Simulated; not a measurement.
A calculation on rock-salt BaO returned lattice constant a 5.490 Å, bulk modulus 77.8 GPa.

For reference: lattice constant a 5.54 Å (measured, 300 K, no zero-point or thermal correction; as tabulated in Santana et al. (2016), arXiv:1608.06321); bulk modulus 74.1 GPa (measured, 300 K, not corrected to a static lattice; as tabulated in Santana et al. (2016), arXiv:1608.06321).

Question: Which level of theory produced these numbers?
A) revPBE
B) BLYP
C) Hartree–Fock
D) PBEsol+SOC

Answer: D, PBEsol+SOC

The others give: Hartree–Fock 5.636 Å, 72.6 GPa; revPBE 5.622 Å, 63.3 GPa; BLYP 5.650 Å, 64.1 GPa.

Unless a cell is named, each level is at its own relaxed cell (BLYP 22.55, Hartree–Fock 22.38, PBEsol+SOC 20.68, revPBE 22.21 Å³/atom).

The program's density-functional and Hartree–Fock values are scalar-relativistic unless marked +SOC, with PAW data made under PBE.
